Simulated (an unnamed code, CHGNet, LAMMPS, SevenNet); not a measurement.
**Elastic constant C12 of graphite: levels of theory against measurement**

Reference value: 139 ± 36 GPa (measured, temperature not stated, not corrected to a static lattice; as tabulated in Savini et al. (2010), arXiv:1008.3639).

Problem. What do LCBOP C.lcbop, CHGNet 0.3.0, SevenNet-0, LDA, PBE, PBEsol, PBE-D3(BJ), PBE-D4, rVV10, r²SCAN, r²SCAN-D4, r²SCAN+rVV10 give, and how far is each from the reference?

Solution. 
```tsv
level (code)	value (GPa)	cell (Å³/atom)	difference (%)
LCBOP C.lcbop (LAMMPS)	222	8.76	+60
CHGNet 0.3.0	194	10.13	+40
SevenNet-0	216	11.30	+55
LDA (unnamed code)	211	8.61	+52
PBE (unnamed code)	146	11.49	+5.0
PBEsol (unnamed code)	184	9.53	+32
PBE-D3(BJ) (unnamed code)	184	8.87	+32
PBE-D4 (unnamed code)	194	8.73	+40
rVV10 (unnamed code)	183	8.89	+32
r²SCAN (unnamed code)	179	9.22	+29
r²SCAN-D4 (unnamed code)	189	8.80	+36
r²SCAN+rVV10 (unnamed code)	191	8.72	+37
```

The reference's temperature isn't stated, so close values are not ranked against it. Within the reference's own bar: PBE, but for the wrong reason. Without dispersion its layers lie much too far apart (11.49 Å³/atom), and an in-plane constant, being counted per volume, falls as the spacing grows.

The measured value isn't corrected to a static lattice, so vibrations enter the comparison.  CHGNet 0.3.0, SevenNet-0: trained on PBE data without a dispersion term, they also set the layers too far apart. CHGNet's constants break the hexagonal symmetry somewhat (C11 is 843 GPa, C22 830 GPa), so its C12 is rough. LDA: LDA has no dispersion term either, though it tends to give short spacings of layers, chains or molecules. PBE, PBEsol, r²SCAN: the cell comes from a level without a dispersion term, which matters for the spacing of layers, chains or molecules. PBE-D3(BJ), PBE-D4, r²SCAN-D4: the dispersion coefficients are held fixed in the derivatives. Each level is taken at its own relaxed cell. Cutoffs differ between the levels. The unnamed code's density-functional and Hartree–Fock values are scalar-relativistic unless marked +SOC, with PAW data made under PBE.

Empirical potentials (LCBOP C.lcbop) are fitted to chosen data: where that held the value shown, agreement is built in, and what lay outside the fit can be far off. Machine-learned potentials (CHGNet 0.3.0, SevenNet-0) are trained on DFT data: a solid inside that data is no test of them.

Differences are worked out from the printed values.

The unnamed code is a program for electronic structure.
